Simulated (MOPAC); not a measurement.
# AM1 run of C4H9NO (butyramide)

What is the adiabatic ionisation energy of C4H9NO (butyramide) at AM1? 

The calculation is run with MOPAC 23.2.5.

5 further runs of the same task are left out: 1 that didn't finish, 4 set aside as unsound or not needed.

**What was measured.**

CRC Handbook of Chemistry and Physics quotes, for the gas at 298.15 K: heat of formation -67.4 kcal/mol.

The results are compared with them further down.

## 1. Starting point

C4H9NO has 15 atoms, charge 0, and is taken as a singlet. SMILES: `CCCC(N)=O`. All atoms were displaced at random from a relaxed shape. The run starts from this shape.

Bond lengths: C1–C2 1.518 Å, C2–C3 1.537 Å, C3–C4 1.510 Å, C4–N5 1.374 Å, C4–O6 1.212 Å, C1–H7 1.092 Å, C1–H8 1.074 Å, C1–H9 1.112 Å, C2–H10 1.081 Å, C2–H11 1.085 Å, C3–H12 1.095 Å, C3–H13 1.095 Å, N5–H14 1.009 Å, N5–H15 1.001 Å. Some angles: C1–C2–C3 110.7°, C2–C3–C4 111.4°, C3–C4–N5 114.1°, C3–C4–O6 124.5°, N5–C4–O6 121.4°, C1–C2–H10 112.1°, C1–C2–H11 110.7°, C3–C2–H10 108.7°, C3–C2–H11 108.8°, C2–C1–H7 112.8°.

## 2. A geometry optimisation at AM1

Input file input.mop:

```
GNORM=0.05 DISP CYCLES=300 EF MULLIK PRECISE AM1 AUX(PRECISION=6) THREADS=1
butyramide, AM1
CCCC(N)=O
C     -1.693549    -1.424422    -0.405032
C     -0.229846    -1.052398    -0.255124
C     -0.075943     0.453977     0.006579
C      1.375986     0.867721     0.011928
N      1.649430     1.947809     0.815842
O      2.247020     0.324597    -0.632145
H     -2.172047    -0.924721    -1.249829
H     -2.278326    -1.206857     0.469156
H     -1.774969    -2.519479    -0.578201
H      0.348015    -1.313114    -1.130374
H      0.223595    -1.598803     0.565868
H     -0.602851     0.742403     0.922341
H     -0.541622     1.008546    -0.814171
H      0.931220     2.388801     1.370072
H      2.586080     2.299225     0.832347
```

On the command line:

```
mopac input.mop
```

input.out:

```text
MOPAC v23.2.5
AM1 CALCULATION RESULTS
[...]
 *  GNORM      - EXIT WHEN GRADIENT NORM DROPS BELOW 0.050
[...]
           Empirical Formula: C4 H9 N O  =    15 atoms
      MOLECULAR POINT GROUP   :   C1
[...]
 CYCLE:     1 TIME:   0.008 TIME LEFT:  2.00D  GRAD.:   160.722 HEAT: -57.34562
[...]
 CYCLE:    51 TIME:   0.000 TIME LEFT:  2.00D  GRAD.:     0.039 HEAT: -63.43914
[...]
     SCF FIELD WAS ACHIEVED
[...]
                              SUM =        -63.43914 KCAL/MOL = FINAL HEAT OF FORMATION
          TOTAL ENERGY            =      -1164.54832 EV
          ELECTRONIC ENERGY       =      -4352.54351 EV
          CORE-CORE REPULSION     =       3187.99519 EV
          COSMO AREA              =        134.04 SQUARE ANGSTROMS
          COSMO VOLUME            =        120.80 CUBIC ANGSTROMS
          GRADIENT NORM           =          0.03910          =       0.01010 PER ATOM
          IONIZATION POTENTIAL    =         10.518348 EV
          HOMO LUMO ENERGIES (EV) =        -10.518  1.560
          NO. OF FILLED LEVELS    =         18
          MOLECULAR WEIGHT        =         87.1212         POINT GROUP:  C1
[...]
              NET ATOMIC CHARGES AND DIPOLE CONTRIBUTIONS
  ATOM NO.   TYPE          CHARGE      No. of ELECS.   s-Pop       p-Pop
    1          C          -0.212295        4.2123     1.22406     2.98823
    2          C          -0.155678        4.1557     1.21425     2.94143
    3          C          -0.175978        4.1760     1.22278     2.95320
    4          C           0.299661        3.7003     1.22394     2.47640
    5          N          -0.441715        5.4417     1.45347     3.98824
    6          O          -0.375683        6.3757     1.91708     4.45860
    7          H           0.072693        0.9273     0.92731
    8          H           0.068882        0.9311     0.93112
    9          H           0.079118        0.9209     0.92088
   10          H           0.109384        0.8906     0.89062
   11          H           0.087221        0.9128     0.91278
   12          H           0.090273        0.9097     0.90973
[...]
 DIPOLE           X         Y         Z       TOTAL
 POINT-CHG.    -2.212     1.266     1.523     2.969
 HYBRID        -0.091     0.567     0.446     0.727
 SUM           -2.303     1.833     1.969     3.541
[...]
 * JOB ENDED NORMALLY *
[...]
```

Run time: 0.24 s. Hardware: 1 thread of Arm Neoverse N1, shared host.

The path in brief:

```csv
step,energy from the first frame kept (eV),largest force (eV/Å)
0,0.0000,3.7232
3,-0.2271,1.1538
6,-0.2506,0.4032
9,-0.2570,0.1869
12,-0.2601,0.1664
15,-0.2613,0.1851
18,-0.2629,0.0359
21,-0.2634,0.0271
24,-0.2638,0.0261
27,-0.2641,0.0135
30,-0.2642,0.0080
33,-0.2642,0.0031
36,-0.2642,0.0016
39,-0.2642,0.0014
42,-0.2642,0.0048
45,-0.2642,0.0062
48,-0.2642,0.0023
50,-0.2642,0.0007
```

After the run. Bond lengths: C1–C2 1.506 Å, C2–C3 1.514 Å, C3–C4 1.516 Å, C4–N5 1.375 Å, C4–O6 1.248 Å, C1–H7 1.117 Å, C1–H8 1.117 Å, C1–H9 1.117 Å, C2–H10 1.123 Å, C2–H11 1.122 Å, C3–H12 1.121 Å, C3–H13 1.123 Å, N5–H14 0.985 Å, N5–H15 0.989 Å. Some angles: C1–C2–C3 111.2°, C2–C3–C4 110.8°, C3–C4–N5 118.1°, C3–C4–O6 122.4°, N5–C4–O6 119.5°, C1–C2–H10 110.2°, C1–C2–H11 109.9°, C3–C2–H10 109.1°, C3–C2–H11 109.4°, C2–C1–H7 110.8°.

## 3. The doublet cation: a geometry optimisation at AM1

Input file input.mop:

```
AM1 DOUBLET CHARGE=1 CYCLES=300 DISP GNORM=0.05 THREADS=1 AUX(PRECISION=6)


C -1.671707 1 -1.443959 1 -0.416085 1
C -0.231439 1 -1.033902 1 -0.253160 1
C -0.111052 1 0.454533 1 -0.002490 1
C 1.343861 1 0.879383 1 0.035374 1
N 1.682850 1 1.960478 1 0.813764 1
O 2.227013 1 0.299783 1 -0.629231 1
H -2.137014 1 -0.919273 1 -1.285474 1
H -2.261596 1 -1.196299 1 0.499478 1
H -1.739675 1 -2.544783 1 -0.591965 1
H 0.354341 1 -1.300820 1 -1.173515 1
H 0.231037 1 -1.593587 1 0.602012 1
H -0.637673 1 0.719946 1 0.951075 1
H -0.605025 1 1.023411 1 -0.835274 1
H 1.009143 1 2.434077 1 1.354918 1
H 2.622883 1 2.266380 1 0.843835 1
```

On the command line:

```
mopac input.mop
```

input.out:

```text
MOPAC v23.2.5
AM1 CALCULATION RESULTS
[...]
 *  GNORM      - EXIT WHEN GRADIENT NORM DROPS BELOW 0.050
[...]
           Empirical Formula: C4 H9 N O  =    15 atoms
      MOLECULAR POINT GROUP   :   C1
[...]
 CYCLE:     1 TIME:   0.023 TIME LEFT:  2.00D  GRAD.:   188.538 HEAT:  161.0903
[...]
 CYCLE:    63 TIME:   0.000 TIME LEFT:  2.00D  GRAD.:     0.043 HEAT:  155.0444
[...]
     SCF FIELD WAS ACHIEVED
[...]
                              SUM =        155.04439 KCAL/MOL = FINAL HEAT OF FORMATION
          TOTAL ENERGY            =      -1155.07396 EV
          ELECTRONIC ENERGY       =      -4338.31816 EV
          CORE-CORE REPULSION     =       3183.24420 EV
          COSMO AREA              =        134.43 SQUARE ANGSTROMS
          COSMO VOLUME            =        121.20 CUBIC ANGSTROMS
          GRADIENT NORM           =          0.04303          =       0.01111 PER ATOM
          IONIZATION POTENTIAL    =         15.662738 EV
          ALPHA SOMO LUMO (EV)    =        -15.663 -5.953
          BETA  SOMO LUMO (EV)    =        -15.663 -8.026
          NO. OF ALPHA ELECTRONS  =         18
          NO. OF BETA  ELECTRONS  =         17
          MOLECULAR WEIGHT        =         87.1212         POINT GROUP:  C1
[...]
              NET ATOMIC CHARGES AND DIPOLE CONTRIBUTIONS
  ATOM NO.   TYPE          CHARGE      No. of ELECS.   s-Pop       p-Pop
    1          C          -0.222349        4.2223     1.22511     2.99724
    2          C          -0.172188        4.1722     1.22146     2.95072
    3          C          -0.153938        4.1539     1.24083     2.91311
    4          C           0.253650        3.7464     1.26382     2.48253
    5          N          -0.250867        5.2509     1.44092     3.80995
    6          O           0.086818        5.9132     1.93397     3.97922
    7          H           0.094665        0.9053     0.90534
    8          H           0.093293        0.9067     0.90671
    9          H           0.119887        0.8801     0.88011
   10          H           0.112406        0.8876     0.88759
   11          H           0.111930        0.8881     0.88807
   12          H           0.156205        0.8438     0.84379
[...]
 DIPOLE           X         Y         Z       TOTAL
 POINT-CHG.     1.568     4.216     1.960     4.907
 HYBRID         0.506     0.650     0.294     0.875
 SUM            2.074     4.866     2.254     5.750
[...]
                    (S**2)  =    0.755448
[...]
 * JOB ENDED NORMALLY *
[...]
```

It took 0.38 s on 1 thread of Arm Neoverse N1, shared host.

The path in brief:

```csv
step,energy from the first frame kept (eV),largest force (eV/Å)
0,0.0000,6.4234
3,-0.2353,0.9864
6,-0.2499,0.3707
9,-0.2546,0.4258
12,-0.2583,0.0634
15,-0.2600,0.0947
18,-0.2608,0.0906
21,-0.2612,0.0329
24,-0.2617,0.0274
27,-0.2619,0.0111
30,-0.2620,0.0063
33,-0.2619,0.0301
36,-0.2620,0.0032
39,-0.2620,0.0182
42,-0.2620,0.0037
45,-0.2620,0.0129
48,-0.2618,0.0483
51,-0.2621,0.0053
54,-0.2622,0.0045
57,-0.2622,0.0016
60,-0.2622,0.0015
62,-0.2622,0.0008
```

After the run. Bond lengths: C1–C2 1.508 Å, C2–C3 1.517 Å, C3–C4 1.521 Å, C4–N5 1.327 Å, C4–O6 1.316 Å, C1–H7 1.117 Å, C1–H8 1.117 Å, C1–H9 1.119 Å, C2–H10 1.124 Å, C2–H11 1.123 Å, C3–H12 1.125 Å, C3–H13 1.129 Å, N5–H14 1.003 Å, N5–H15 1.004 Å. Some angles: C1–C2–C3 110.0°, C2–C3–C4 111.8°, C3–C4–N5 124.5°, C3–C4–O6 114.6°, N5–C4–O6 120.9°, C1–C2–H10 109.8°, C1–C2–H11 109.8°, C3–C2–H10 109.8°, C3–C2–H11 109.9°, C2–C1–H7 111.0°.

## 4. Outcome

Level: AM1.

```
                                                               quantity           value
                                    run 1, AM1: total energy at the end    -42.79636 Eh
                                              run 1, AM1: dipole moment          3.54 D
                                                run 1, AM1: HOMO energy       -10.52 eV
                                                run 1, AM1: LUMO energy         1.56 eV
                                              run 1, AM1: HOMO–LUMO gap        12.08 eV
                                          run 1, AM1: heat of formation  -63.4 kcal/mol
                                doublet cation: total energy at the end    -42.44819 Eh
                             doublet cation: HOMO energy (over α and β)       -15.66 eV
                             doublet cation: LUMO energy (over α and β)        -8.03 eV
                                      doublet cation: heat of formation  155.0 kcal/mol
                                                   doublet cation: ⟨S²⟩           0.755
adiabatic ionisation energy (to the doublet cation, no zero-point term)        9.474 eV
```

**Reading.** The adiabatic ionisation energy (to the doublet cation, no zero-point term) is 9.47 eV (914 kJ/mol). The optimisation (run 1, AM1) took 50 steps and changed the energy by -0.264 eV. Mulliken charges (run 1, AM1) run from -0.61 on N5 to +0.36 on C4. The measured heat of formation at 298 K is -67.4 kcal/mol (CRC Handbook of Chemistry and Physics); the method is off by +4.0 kcal/mol. The optimisation (doublet cation) took 62 steps and changed the energy by -0.262 eV.
